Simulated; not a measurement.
# BH2S (quartet): PBE, BLYP, r2SCAN, B97M-V, PBE0, B3LYP over vertical spin and charge gaps, def2-QZVPP

Aim: run BH2S (quartet) with these functionals over vertical spin and charge gaps, and hold them against the top wave-function level at the same points.

Method: def2-QZVPP, all electrons in the functionals; program: unnamed code, Gaussian basis.

To be run: PBE, BLYP, r2SCAN, B97M-V, PBE0, B3LYP, at charge 0, quartet; charge 0, doublet; charge 0, sextet; charge 1, triplet; charge 1, quintet.

## Step 1: The geometry

The geometry is a PBE0/def2-TZVP stationary point (not a proven minimum).

4 atoms, charge 0, spin multiplicity 4.

Atoms are counted from 1 here; the program's logs count them from 0.

Bond lengths: B1–S2 1.876 Å, B1–H3 1.201 Å, B1–H4 1.201 Å. Angles: S2–B1–H3 115.7°, S2–B1–H4 115.7°, H3–B1–H4 128.7°.

Coordinates:

```xyz
4
BH2S
B     0.00000    0.00000    1.31637
S     0.00000    0.00000   -0.55929
H     0.00000    1.08249    1.83659
H     0.00000   -1.08249    1.83659
```

No dispersion term is added; B97M-V holds VV10 nonlocal correlation. B3LYP takes the VWN-RPA correlation.

The geometry shown and the zero of energy belong to the point charge 0, quartet. The yardstick, UCCSD(T), and other wave-function levels (R restricted, U unrestricted, valence and pair active spaces) come from earlier runs.

## Step 2: PBE, charge 0, quartet

in.yaml reads:

```yaml
crystal:
  periodic: [false, false, false]
  atoms:
    - {symbol: B, position_ang: [0.000000, 0.000000, 1.316372]}
    - {symbol: S, position_ang: [0.000000, 0.000000, -0.559290]}
    - {symbol: H, position_ang: [0.000000, 1.082487, 1.836590]}
    - {symbol: H, position_ang: [0.000000, -1.082487, 1.836590]}
basis:
  gaussian: {orbitals: "def2-QZVPP.json"}
magnetization: {spin_polarized: true, initial_magnetization: 3}
hamiltonian: {xc: {name: PBE}}
output: {orbitals: {seedname: orbitals}}
```

Started as:

```bash
$ dft run in.yaml --threads 1 --pin off --events-out ev --progress --plain --max-ram 2393MiB
```

The program printed, shortened:

```text
Functional definition: PBE
  name "PBE"
  cite "Perdew, Burke & Ernzerhof, Phys. Rev. Lett. 77, 3865 (1996) doi:10.1103/PhysRevLett.77.3865"
  parent pbe
[...]
649 factors; their error is unknown
[...]
mean field -11534.36004131 eV, -423.8799132480 hartree, gradient 1.5e-5 eV, S^2 3.757044; 7 other end points of the search recorded, 0 dependent functions left out
reference -11534.36008564 eV, -423.8799148773 hartree; 13, 10 occupied and 174, 177 virtual orbitals, 649 factors
Total energy: -11534.36008564 eV, -423.8799148773 hartree
```

Wall time 13 s (1 thread of Arm Neoverse V1, shared host); peak memory 0.29 GiB.

From the report: ⟨S²⟩ of the determinant 3.757 (pure quartet: 3.75).

## Step 3: PBE, charge 0, doublet

in.yaml: that of step 2 with these lines changed.

```diff
@@ -9,3 +9,3 @@
   gaussian: {orbitals: "def2-QZVPP.json"}
-magnetization: {spin_polarized: true, initial_magnetization: 3}
+magnetization: {spin_polarized: true, initial_magnetization: 1}
 hamiltonian: {xc: {name: PBE}}
```

Same command.

The program printed, shortened:

```text
Functional definition: PBE
  name "PBE"
  cite "Perdew, Burke & Ernzerhof, Phys. Rev. Lett. 77, 3865 (1996) doi:10.1103/PhysRevLett.77.3865"
  parent pbe
[...]
649 factors; their error is unknown
[...]
mean field -11538.28632020 eV, -424.0242013360 hartree, gradient 3.3e-5 eV, S^2 0.755583; 4 other end points of the search recorded, 0 dependent functions left out
reference -11538.28635772 eV, -424.0242027147 hartree; 12, 11 occupied and 175, 176 virtual orbitals, 649 factors
Total energy: -11538.28635772 eV, -424.0242027147 hartree
```

It took 8 s on 1 thread of Arm Neoverse V1, shared host; peak memory 0.29 GiB.

From the report: ⟨S²⟩ of the determinant 0.756 (pure doublet: 0.75).

From charge 0, quartet: -3.926 eV.

## Step 4: PBE, charge 0, sextet

in.yaml: that of step 3 with these lines changed.

```diff
@@ -9,3 +9,3 @@
   gaussian: {orbitals: "def2-QZVPP.json"}
-magnetization: {spin_polarized: true, initial_magnetization: 1}
+magnetization: {spin_polarized: true, initial_magnetization: 5}
 hamiltonian: {xc: {name: PBE}}
```

Same command.

The program printed, shortened:

```text
Functional definition: PBE
  name "PBE"
  cite "Perdew, Burke & Ernzerhof, Phys. Rev. Lett. 77, 3865 (1996) doi:10.1103/PhysRevLett.77.3865"
  parent pbe
[...]
649 factors; their error is unknown
[...]
mean field -11526.48535918 eV, -423.5905240174 hartree, gradient 3.0e-5 eV, S^2 8.754256; 7 other end points of the search recorded, 0 dependent functions left out
reference -11526.48540306 eV, -423.5905256299 hartree; 14, 9 occupied and 173, 178 virtual orbitals, 649 factors
Total energy: -11526.48540306 eV, -423.5905256299 hartree
```

Wall time 17 s (1 thread of Arm Neoverse V1, shared host); peak memory 0.34 GiB.

From the report: ⟨S²⟩ of the determinant 8.754 (pure sextet: 8.75).

From charge 0, quartet: +7.875 eV.

## Step 5: PBE, charge 1, triplet

in.yaml: that of step 4 with these lines changed.

```diff
@@ -9,3 +9,4 @@
   gaussian: {orbitals: "def2-QZVPP.json"}
-magnetization: {spin_polarized: true, initial_magnetization: 5}
+total_charge: 1
+magnetization: {spin_polarized: true, initial_magnetization: 2}
 hamiltonian: {xc: {name: PBE}}
```

Launched as before.

The program printed, shortened:

```text
Functional definition: PBE
  name "PBE"
  cite "Perdew, Burke & Ernzerhof, Phys. Rev. Lett. 77, 3865 (1996) doi:10.1103/PhysRevLett.77.3865"
  parent pbe
[...]
649 factors; their error is unknown
[...]
mean field -11527.76265834 eV, -423.6374638959 hartree, gradient 2.9e-5 eV, S^2 2.004966; 3 other end points of the search recorded, 0 dependent functions left out
reference -11527.76269682 eV, -423.6374653098 hartree; 12, 10 occupied and 175, 177 virtual orbitals, 649 factors
Total energy: -11527.76269682 eV, -423.6374653098 hartree
```

Wall time 7.5 s (1 thread of Arm Neoverse V1, shared host); peak memory 0.28 GiB.

From the report: ⟨S²⟩ of the determinant 2.005 (pure triplet: 2.00).

From charge 0, quartet: +6.597 eV.

## Step 6: PBE, charge 1, quintet

in.yaml: that of step 5 with these lines changed.

```diff
@@ -10,3 +10,3 @@
 total_charge: 1
-magnetization: {spin_polarized: true, initial_magnetization: 2}
+magnetization: {spin_polarized: true, initial_magnetization: 4}
 hamiltonian: {xc: {name: PBE}}
```

Same command.

The program printed, shortened:

```text
Functional definition: PBE
  name "PBE"
  cite "Perdew, Burke & Ernzerhof, Phys. Rev. Lett. 77, 3865 (1996) doi:10.1103/PhysRevLett.77.3865"
  parent pbe
[...]
649 factors; their error is unknown
[...]
mean field -11522.50922854 eV, -423.4444039117 hartree, gradient 7.7e-6 eV, S^2 6.005031; 4 other end points of the search recorded, 0 dependent functions left out
reference -11522.50927733 eV, -423.4444057047 hartree; 13, 9 occupied and 174, 178 virtual orbitals, 649 factors
Total energy: -11522.50927733 eV, -423.4444057047 hartree
```

Run time: 10 s. Hardware: 1 thread of Arm Neoverse V1, shared host; peak memory 0.29 GiB.

From the report: ⟨S²⟩ of the determinant 6.005 (pure quintet: 6.00).

From charge 0, quartet: +11.851 eV.

## Step 7: BLYP, charge 0, quartet

in.yaml: that of step 6 with these lines changed.

```diff
@@ -9,5 +9,3 @@
   gaussian: {orbitals: "def2-QZVPP.json"}
-total_charge: 1
-magnetization: {spin_polarized: true, initial_magnetization: 4}
-hamiltonian: {xc: {name: PBE}}
-output: {orbitals: {seedname: orbitals}}
+magnetization: {spin_polarized: true, initial_magnetization: 3}
+hamiltonian: {xc: {name: BLYP}}
```

The command is unchanged.

The program printed, shortened:

```text
Functional definition: BLYP
  name "BLYP"
  cite "Becke, Phys. Rev. A 38, 3098 (1988) doi:10.1103/PhysRevA.38.3098"
  cite "Lee, Yang & Parr, Phys. Rev. B 37, 785 (1988) doi:10.1103/PhysRevB.37.785"
[...]
649 factors; their error is unknown
[...]
mean field -11539.88487790 eV, -424.0829472479 hartree, gradient 2.9e-5 eV, S^2 3.755716; 7 other end points of the search recorded, 0 dependent functions left out
reference -11539.88517240 eV, -424.0829580705 hartree; 13, 10 occupied and 174, 177 virtual orbitals, 649 factors
Total energy: -11539.88517240 eV, -424.0829580705 hartree
```

Wall time 14 s (1 thread of Arm Neoverse V1, shared host); peak memory 0.31 GiB.

From the report: ⟨S²⟩ of the determinant 3.756 (pure quartet: 3.75).

## Step 8: BLYP, charge 0, doublet

in.yaml: that of step 7 with these lines changed.

```diff
@@ -9,3 +9,3 @@
   gaussian: {orbitals: "def2-QZVPP.json"}
-magnetization: {spin_polarized: true, initial_magnetization: 3}
+magnetization: {spin_polarized: true, initial_magnetization: 1}
 hamiltonian: {xc: {name: BLYP}}
```

Same command.

The program printed, shortened:

```text
Functional definition: BLYP
  name "BLYP"
  cite "Becke, Phys. Rev. A 38, 3098 (1988) doi:10.1103/PhysRevA.38.3098"
  cite "Lee, Yang & Parr, Phys. Rev. B 37, 785 (1988) doi:10.1103/PhysRevB.37.785"
[...]
649 factors; their error is unknown
[...]
mean field -11543.95297448 eV, -424.2324470399 hartree, gradient 3.9e-5 eV, S^2 0.754471; 4 other end points of the search recorded, 0 dependent functions left out
reference -11543.95325597 eV, -424.2324573842 hartree; 12, 11 occupied and 175, 176 virtual orbitals, 649 factors
Total energy: -11543.95325597 eV, -424.2324573842 hartree
```

Run time: 9.5 s. Hardware: 1 thread of Arm Neoverse V1, shared host; peak memory 0.29 GiB.

From the report: ⟨S²⟩ of the determinant 0.754 (pure doublet: 0.75).

From charge 0, quartet: -4.068 eV.

## Step 9: BLYP, charge 0, sextet

in.yaml: that of step 8 with these lines changed.

```diff
@@ -9,3 +9,3 @@
   gaussian: {orbitals: "def2-QZVPP.json"}
-magnetization: {spin_polarized: true, initial_magnetization: 1}
+magnetization: {spin_polarized: true, initial_magnetization: 5}
 hamiltonian: {xc: {name: BLYP}}
```

Launched as before.

The program printed, shortened:

```text
Functional definition: BLYP
  name "BLYP"
  cite "Becke, Phys. Rev. A 38, 3098 (1988) doi:10.1103/PhysRevA.38.3098"
  cite "Lee, Yang & Parr, Phys. Rev. B 37, 785 (1988) doi:10.1103/PhysRevB.37.785"
[...]
649 factors; their error is unknown
[...]
mean field -11531.86830515 eV, -423.7883436331 hartree, gradient 1.6e-5 eV, S^2 8.753762; 11 other end points of the search recorded, 0 dependent functions left out
reference -11531.86858702 eV, -423.7883539919 hartree; 14, 9 occupied and 173, 178 virtual orbitals, 649 factors
Total energy: -11531.86858702 eV, -423.7883539919 hartree
```

It took 29 s on 1 thread of Arm Neoverse V1, shared host; peak memory 0.37 GiB.

From the report: ⟨S²⟩ of the determinant 8.754 (pure sextet: 8.75).

From charge 0, quartet: +8.017 eV.

## Step 10: BLYP, charge 1, triplet

in.yaml: that of step 9 with these lines changed.

```diff
@@ -9,3 +9,4 @@
   gaussian: {orbitals: "def2-QZVPP.json"}
-magnetization: {spin_polarized: true, initial_magnetization: 5}
+total_charge: 1
+magnetization: {spin_polarized: true, initial_magnetization: 2}
 hamiltonian: {xc: {name: BLYP}}
```

Same command.

The program printed, shortened:

```text
Functional definition: BLYP
  name "BLYP"
  cite "Becke, Phys. Rev. A 38, 3098 (1988) doi:10.1103/PhysRevA.38.3098"
  cite "Lee, Yang & Parr, Phys. Rev. B 37, 785 (1988) doi:10.1103/PhysRevB.37.785"
[...]
649 factors; their error is unknown
[...]
mean field -11533.54636505 eV, -423.8500111971 hartree, gradient 3.4e-5 eV, S^2 2.004139; 3 other end points of the search recorded, 0 dependent functions left out
reference -11533.54664328 eV, -423.8500214218 hartree; 12, 10 occupied and 175, 177 virtual orbitals, 649 factors
Total energy: -11533.54664328 eV, -423.8500214218 hartree
```

It took 9 s on 1 thread of Arm Neoverse V1, shared host; peak memory 0.28 GiB.

From the report: ⟨S²⟩ of the determinant 2.004 (pure triplet: 2.00).

From charge 0, quartet: +6.339 eV.

## Step 11: BLYP, charge 1, quintet

in.yaml: that of step 10 with these lines changed.

```diff
@@ -10,3 +10,3 @@
 total_charge: 1
-magnetization: {spin_polarized: true, initial_magnetization: 2}
+magnetization: {spin_polarized: true, initial_magnetization: 4}
 hamiltonian: {xc: {name: BLYP}}
```

Same command.

The program printed, shortened:

```text
Functional definition: BLYP
  name "BLYP"
  cite "Becke, Phys. Rev. A 38, 3098 (1988) doi:10.1103/PhysRevA.38.3098"
  cite "Lee, Yang & Parr, Phys. Rev. B 37, 785 (1988) doi:10.1103/PhysRevB.37.785"
[...]
649 factors; their error is unknown
[...]
mean field -11528.11670131 eV, -423.6504747351 hartree, gradient 3.5e-5 eV, S^2 6.004424; 7 other end points of the search recorded, 0 dependent functions left out
reference -11528.11700274 eV, -423.6504858123 hartree; 13, 9 occupied and 174, 178 virtual orbitals, 649 factors
Total energy: -11528.11700274 eV, -423.6504858123 hartree
```

It took 16 s on 1 thread of Arm Neoverse V1, shared host; peak memory 0.3 GiB.

From the report: ⟨S²⟩ of the determinant 6.004 (pure quintet: 6.00).

From charge 0, quartet: +11.768 eV.

## Step 12: r2SCAN, charge 0, quartet

in.yaml: that of step 11 with these lines changed.

```diff
@@ -9,4 +9,3 @@
   gaussian: {orbitals: "def2-QZVPP.json"}
-total_charge: 1
-magnetization: {spin_polarized: true, initial_magnetization: 4}
-hamiltonian: {xc: {name: BLYP}}
+magnetization: {spin_polarized: true, initial_magnetization: 3}
+hamiltonian: {xc: {name: r2SCAN}}
```

Launched as before.

The program printed, shortened:

```text
Functional definition: r2SCAN
  name "r2SCAN"
  cite "Furness, Kaplan, Ning, Perdew & Sun, J. Phys. Chem. Lett. 11, 8208 (2020) doi:10.1021/acs.jpclett.0c02405"
  cite "Furness, Kaplan, Ning, Perdew & Sun, J. Phys. Chem. Lett. 11, 9248 (2020) doi:10.1021/acs.jpclett.0c03077"
  parent r2scan
[...]
649 factors; their error is unknown
[...]
mean field -11539.07212559 eV, -424.0530791514 hartree, gradient 3.5e-5 eV, S^2 3.765326; 1 other end points of the search recorded, 0 dependent functions left out
reference -11539.07214372 eV, -424.0530798178 hartree; 13, 10 occupied and 174, 177 virtual orbitals, 649 factors
Total energy: -11539.07214372 eV, -424.0530798178 hartree
```

Run time: 9.5 s. Hardware: 1 thread of Arm Neoverse V1, shared host.

From the report: ⟨S²⟩ of the determinant 3.765 (pure quartet: 3.75).

## Step 13: r2SCAN, charge 0, doublet

in.yaml: that of step 12 with these lines changed.

```diff
@@ -9,3 +9,3 @@
   gaussian: {orbitals: "def2-QZVPP.json"}
-magnetization: {spin_polarized: true, initial_magnetization: 3}
+magnetization: {spin_polarized: true, initial_magnetization: 1}
 hamiltonian: {xc: {name: r2SCAN}}
```

The command is unchanged.

The program printed, shortened:

```text
Functional definition: r2SCAN
  name "r2SCAN"
  cite "Furness, Kaplan, Ning, Perdew & Sun, J. Phys. Chem. Lett. 11, 8208 (2020) doi:10.1021/acs.jpclett.0c02405"
  cite "Furness, Kaplan, Ning, Perdew & Sun, J. Phys. Chem. Lett. 11, 9248 (2020) doi:10.1021/acs.jpclett.0c03077"
  parent r2scan
[...]
649 factors; their error is unknown
[...]
mean field -11542.95016564 eV, -424.1955944946 hartree, gradient 2.9e-5 eV, S^2 0.760274; 1 other end points of the search recorded, 0 dependent functions left out
reference -11542.95018037 eV, -424.1955950360 hartree; 12, 11 occupied and 175, 176 virtual orbitals, 649 factors
Total energy: -11542.95018037 eV, -424.1955950360 hartree
```

Run time: 11 s. Hardware: 1 thread of Arm Neoverse V1, shared host; peak memory 0.31 GiB.

From the report: ⟨S²⟩ of the determinant 0.760 (pure doublet: 0.75).

From charge 0, quartet: -3.878 eV.

## Step 14: r2SCAN, charge 0, sextet

in.yaml: that of step 13 with these lines changed.

```diff
@@ -9,3 +9,3 @@
   gaussian: {orbitals: "def2-QZVPP.json"}
-magnetization: {spin_polarized: true, initial_magnetization: 1}
+magnetization: {spin_polarized: true, initial_magnetization: 5}
 hamiltonian: {xc: {name: r2SCAN}}
```

The command is unchanged.

The program printed, shortened:

```text
Functional definition: r2SCAN
  name "r2SCAN"
  cite "Furness, Kaplan, Ning, Perdew & Sun, J. Phys. Chem. Lett. 11, 8208 (2020) doi:10.1021/acs.jpclett.0c02405"
  cite "Furness, Kaplan, Ning, Perdew & Sun, J. Phys. Chem. Lett. 11, 9248 (2020) doi:10.1021/acs.jpclett.0c03077"
  parent r2scan
[...]
649 factors; their error is unknown
[...]
mean field -11531.04658267 eV, -423.7581458891 hartree, gradient 4.0e-5 eV, S^2 8.759511; 5 other end points of the search recorded, 0 dependent functions left out
reference -11531.04660077 eV, -423.7581465543 hartree; 14, 9 occupied and 173, 178 virtual orbitals, 649 factors
Total energy: -11531.04660077 eV, -423.7581465543 hartree
```

It took 32 s on 1 thread of Arm Neoverse V1, shared host; peak memory 0.37 GiB.

From the report: ⟨S²⟩ of the determinant 8.760 (pure sextet: 8.75).

From charge 0, quartet: +8.026 eV.

## Step 15: r2SCAN, charge 1, triplet

in.yaml: that of step 14 with these lines changed.

```diff
@@ -9,3 +9,4 @@
   gaussian: {orbitals: "def2-QZVPP.json"}
-magnetization: {spin_polarized: true, initial_magnetization: 5}
+total_charge: 1
+magnetization: {spin_polarized: true, initial_magnetization: 2}
 hamiltonian: {xc: {name: r2SCAN}}
```

Launched as before.

The program printed, shortened:

```text
Functional definition: r2SCAN
  name "r2SCAN"
  cite "Furness, Kaplan, Ning, Perdew & Sun, J. Phys. Chem. Lett. 11, 8208 (2020) doi:10.1021/acs.jpclett.0c02405"
  cite "Furness, Kaplan, Ning, Perdew & Sun, J. Phys. Chem. Lett. 11, 9248 (2020) doi:10.1021/acs.jpclett.0c03077"
  parent r2scan
[...]
649 factors; their error is unknown
[...]
mean field -11532.43344832 eV, -423.8091122618 hartree, gradient 4.0e-5 eV, S^2 2.010279; 0 other end points of the search recorded, 0 dependent functions left out
reference -11532.43346222 eV, -423.8091127726 hartree; 12, 10 occupied and 175, 177 virtual orbitals, 649 factors
Total energy: -11532.43346222 eV, -423.8091127726 hartree
```

Wall time 8 s (1 thread of Arm Neoverse V1, shared host).

From the report: ⟨S²⟩ of the determinant 2.010 (pure triplet: 2.00).

From charge 0, quartet: +6.639 eV.

## Step 16: r2SCAN, charge 1, quintet

in.yaml: that of step 15 with these lines changed.

```diff
@@ -10,3 +10,3 @@
 total_charge: 1
-magnetization: {spin_polarized: true, initial_magnetization: 2}
+magnetization: {spin_polarized: true, initial_magnetization: 4}
 hamiltonian: {xc: {name: r2SCAN}}
```

Launched as before.

The program printed, shortened:

```text
Functional definition: r2SCAN
  name "r2SCAN"
  cite "Furness, Kaplan, Ning, Perdew & Sun, J. Phys. Chem. Lett. 11, 8208 (2020) doi:10.1021/acs.jpclett.0c02405"
  cite "Furness, Kaplan, Ning, Perdew & Sun, J. Phys. Chem. Lett. 11, 9248 (2020) doi:10.1021/acs.jpclett.0c03077"
  parent r2scan
[...]
649 factors; their error is unknown
[...]
mean field -11527.15159655 eV, -423.6150077892 hartree, gradient 1.2e-5 eV, S^2 6.012184; 4 other end points of the search recorded, 0 dependent functions left out
reference -11527.15161372 eV, -423.6150084202 hartree; 13, 9 occupied and 174, 178 virtual orbitals, 649 factors
Total energy: -11527.15161372 eV, -423.6150084202 hartree
```

Run time: 27 s. Hardware: 1 thread of Arm Neoverse V1, shared host; peak memory 0.37 GiB.

From the report: ⟨S²⟩ of the determinant 6.012 (pure quintet: 6.00).

From charge 0, quartet: +11.921 eV.

## Step 17: B97M-V, charge 0, quartet

in.yaml: that of step 16 with these lines changed.

```diff
@@ -9,4 +9,3 @@
   gaussian: {orbitals: "def2-QZVPP.json"}
-total_charge: 1
-magnetization: {spin_polarized: true, initial_magnetization: 4}
-hamiltonian: {xc: {name: r2SCAN}}
+magnetization: {spin_polarized: true, initial_magnetization: 3}
+hamiltonian: {xc: {name: B97M-V}}
```

Launched as before.

The program printed, shortened:

```text
Functional definition: B97M-V
  name "B97M-V"
  cite "Mardirossian & Head-Gordon, J. Chem. Phys. 142, 074111 (2015) doi:10.1063/1.4907719"
  cite "Becke, J. Chem. Phys. 107, 8554 (1997) doi:10.1063/1.475007"
  cite "Vydrov & Van Voorhis, J. Chem. Phys. 133, 244103 (2010) doi:10.1063/1.3521275"
  # Of w^i u^j: cxij and so on, Table III.
[...]
  gx(w, u) = cx00 + cx01*u + cx02*u^2 + (cx10 + cx11*u)*w
[...]
  gos(w, u) = cos00 + cos01*u + cos03*u^3 + cos10*w + cos32*w^3*u^2
[...]
      + integral(e_c_pw_mod_opposite_spin*gos(b97_w_opposite, b97_u_opposite)) + vv10(b, c)
649 factors; their error is unknown
[...]
mean field -11537.55014008 eV, -423.9971472155 hartree, gradient 5.7e-5 eV, S^2 3.760374; 4 other end points of the search recorded, 0 dependent functions left out
reference -11537.55020365 eV, -423.9971495519 hartree; 13, 10 occupied and 174, 177 virtual orbitals, 649 factors
Total energy: -11537.55020365 eV, -423.9971495519 hartree
```

It took 30 s on 1 thread of Arm Neoverse V1, shared host; peak memory 0.38 GiB.

From the report: ⟨S²⟩ of the determinant 3.760 (pure quartet: 3.75).

## Step 18: B97M-V, charge 0, doublet

in.yaml: that of step 17 with these lines changed.

```diff
@@ -9,3 +9,3 @@
   gaussian: {orbitals: "def2-QZVPP.json"}
-magnetization: {spin_polarized: true, initial_magnetization: 3}
+magnetization: {spin_polarized: true, initial_magnetization: 1}
 hamiltonian: {xc: {name: B97M-V}}
```

The command is unchanged.

The program printed, shortened:

```text
Functional definition: B97M-V
  name "B97M-V"
  cite "Mardirossian & Head-Gordon, J. Chem. Phys. 142, 074111 (2015) doi:10.1063/1.4907719"
  cite "Becke, J. Chem. Phys. 107, 8554 (1997) doi:10.1063/1.475007"
  cite "Vydrov & Van Voorhis, J. Chem. Phys. 133, 244103 (2010) doi:10.1063/1.3521275"
  # Of w^i u^j: cxij and so on, Table III.
[...]
  gx(w, u) = cx00 + cx01*u + cx02*u^2 + (cx10 + cx11*u)*w
[...]
  gos(w, u) = cos00 + cos01*u + cos03*u^3 + cos10*w + cos32*w^3*u^2
[...]
      + integral(e_c_pw_mod_opposite_spin*gos(b97_w_opposite, b97_u_opposite)) + vv10(b, c)
649 factors; their error is unknown
[...]
mean field -11541.69240719 eV, -424.1493727243 hartree, gradient 1.5e-5 eV, S^2 0.757127; 4 other end points of the search recorded, 0 dependent functions left out
reference -11541.69246277 eV, -424.1493747667 hartree; 12, 11 occupied and 175, 176 virtual orbitals, 649 factors
Total energy: -11541.69246277 eV, -424.1493747667 hartree
```

Wall time 32 s (1 thread of Arm Neoverse V1, shared host); peak memory 0.38 GiB.

From the report: ⟨S²⟩ of the determinant 0.757 (pure doublet: 0.75).

From charge 0, quartet: -4.142 eV.

(Continued in part 2 of 2.)
